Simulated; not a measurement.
SiNi2 in space group Pnma (No. 62; Ni on 4c, Ni on 4c, Si on 4c), DFT-r²SCAN with PAW potentials, all energies at zero smearing, with the estimated change up to a 700 eV cutoff added, with one set of potentials and settings (totals compare only within such a set). Cell of 12 atoms (8 Ni, 4 Si): -49324.956 eV.

| element | reference phase | E (eV/atom) |
|---|---|---|
| Ni | Fm-3m, 1 atoms in the cell, spin-polarised | -5845.2912 |
| Si | Fd-3m, 2 atoms in the cell | -639.0667 |

Formation energy per atom, worked out: (-49324.956 − 8×(-5845.2912) − 4×(-639.0667))/12 = -0.530 eV/atom (-51 kJ per mol of atoms), at 0 K, without zero-point energy or fitted corrections.

Measured, for comparison: ΔH_f (eV/atom) -0.52 [room temperature; 298 K; as given in Amanda Wang, Ryan Kingsbury, Matthew McDermott et al., Scientific Reports (2021), doi:10.1038/s41598-021-94550-5] against -0.53. The calculation is for a static lattice.

Symmetry was held in the r²SCAN relaxation. The workflow began spin-polarised and lost its moments. The references are the lowest solids computed at this level, not always the standard phases.

Potentials: the later of the program's two PAW sets.
